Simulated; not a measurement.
YN (rock salt, space group No. 225), DFT-PBE with PAW potentials, all energies at zero smearing, with the estimated change up to a 700 eV cutoff added, with one set of potentials and settings (totals compare only within such a set). Cell of 2 atoms (1 Y, 1 N): -4236.085 eV.

| element | reference phase | E (eV/atom) |
|---|---|---|
| Y | P6_3/mmc, 2 atoms in the cell | -3848.6668 |
| N | Pa-3, 8 atoms in the cell | -384.0325 |

Formation energy per atom, worked out: (-4236.085 − 1×(-3848.6668) − 1×(-384.0325))/2 = -1.693 eV/atom (-163 kJ per mol of atoms), at 0 K, without zero-point energy or fitted corrections.

Measured, for comparison: ΔH_f (eV/atom) -1.55 [room temperature; 298 K; as given in Rico Friedrich, Stefano Curtarolo, The Journal of Chemical Physics (2024), arXiv:2310.18187] against -1.69. The calculation is for a static lattice.

Space group Fm-3m (rock salt). The cell was relaxed with PBE under the symmetry of its start. No spin polarisation was allowed. The references are the lowest solids computed at this level, not always the standard phases (solids in place of the gases).

Potentials: the later of the program's two PAW sets.
